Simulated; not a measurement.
**BaS, first-principles data**

BaS:
```xyz
2
Lattice="0.0000 3.2041 3.2041 3.2041 0.0000 3.2041 3.2041 3.2041 0.0000" Properties=species:S:1:pos:R:3 pbc="T T T"
Ba     0.0000     0.0000     0.0000
S      3.2041     3.2041     3.2041
```

Space group Fm-3m (No. 225), rock salt; conventional cell a = b = c = 6.4082 Å, α = β = γ = 90.00°.

Method: the unnamed program at the HSE06 level (PAW). Geometry: relaxed at this level of theory. Other levels are named where they apply.

### Cell and energy

| Item | Value |
|---|---|
| Volume per atom | 32.89 Å³ |
| Density | 4.28 g/cm³ |

### Electronic structure

| Quantity | Value |
|---|---|
| Band gap | 3.13 eV (indirect) |
| Valence-band maximum | at Γ |
| Conduction-band minimum | at X (3 equivalent valleys) |
| Smallest direct gap on the standard path | 3.26 eV |

### Mechanics

| Quantity | Value |
|---|---|
| Bulk modulus (Birch–Murnaghan fit) | 441 kbar |
| Pressure derivative B′ | 4.5 |

### Charges

| Item | Value |
|---|---|
| Bader charges | Ba +1.47, S -1.47 e |

Measured values beside these (the calculation is for a static lattice, so differences also hold thermal and zero-point effects unless the basis says static lattice):

```tsv
quantity	measured	HSE06	basis and source
gap (eV)	3.88	3.13 (no spin–orbit coupling)	optical gap; below room temperature; 113 K; as given in M J Lucero, T M Henderson, G E Scuseria, Journal of Physics Condensed Matter (2012), arXiv:1111.4515
a (Å)	6.389	6.408	room temperature; as given in M J Lucero, T M Henderson, G E Scuseria, Journal of Physics Condensed Matter (2012), arXiv:1111.4515
```

The cell was relaxed with HSE06 under the symmetry of its start. The hybrid was solved on a coarse mesh, the path and, where they were found, the r²SCAN edge points; its band edges are the extreme levels among these. Scalar-relativistic: spin–orbit coupling is off unless named, which matters more the heavier the elements.

Potentials: the later of the program's two PAW sets.
